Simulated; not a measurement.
System: rock-salt MgSe. Method: revPBE (plane waves, PAW).

Run with plane-wave cutoff 520 eV, 10×10×10 k mesh, Fermi–Dirac smearing 0.01 eV, scalar-relativistic PAW data made under PBE.

Computed at the level's own relaxed cell.

What does this level give for the bulk modulus B0, pressure derivative B′ of the bulk modulus, width of the whole s-p valence band, band gap and equilibrium volume per atom?


* **bulk modulus B0**: 57.4 GPa
* **pressure derivative B′ of the bulk modulus**: 4.1
* **width of the whole s-p valence band**: 12.63 eV
* **band gap**: 1.85 eV (indirect)
* **equilibrium volume per atom**: 21.39 Å³/atom

Measured, for comparison: equilibrium volume per atom 20.35 Å³/atom (room temperature, no zero-point or thermal correction; as tabulated in Lucero et al. (2012), arXiv:1111.4515). Computed (rounded) less measured: equilibrium volume per atom +5.1 %.

Spin–orbit coupling is not included.

Static lattice: no zero-point or thermal effects.

Cost on a shared machine: very roughly 20 core-seconds.
